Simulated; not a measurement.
BP (zinc blende, F-43m), PBEsol in a plane-wave PAW code, all energies at zero smearing, with the estimated change up to a 700 eV cutoff added, with one set of potentials and settings (totals compare only within such a set). Cell of 2 atoms (1 B, 1 P): -893.591 eV.

```csv
element,reference phase,E (eV/atom)
B,"R-3m, 12 atoms in the cell",-152.6704
P,"Cmce, 4 atoms in the cell",-740.0363
```

Formation energy per atom, worked out: (-893.591 − 1×(-152.6704) − 1×(-740.0363))/2 = -0.442 eV/atom (-43 kJ per mol of atoms), at 0 K, without zero-point energy or fitted corrections.

Measured, for comparison: ΔH_f (eV/atom) -0.60 [room temperature; 298 K; as given in Amanda Wang, Ryan Kingsbury, Matthew McDermott et al., Scientific Reports (2021), doi:10.1038/s41598-021-94550-5] against -0.44. The calculation is for a static lattice.

The PBEsol relaxation kept the symmetry of its start. The references are the lowest solids computed at this level, not always the standard phases.

Potentials: the earlier of the program's two PAW sets. The files were generated under PBE; for other functionals the program regenerates the frozen cores, and for LDA and PBEsol the local potential too.
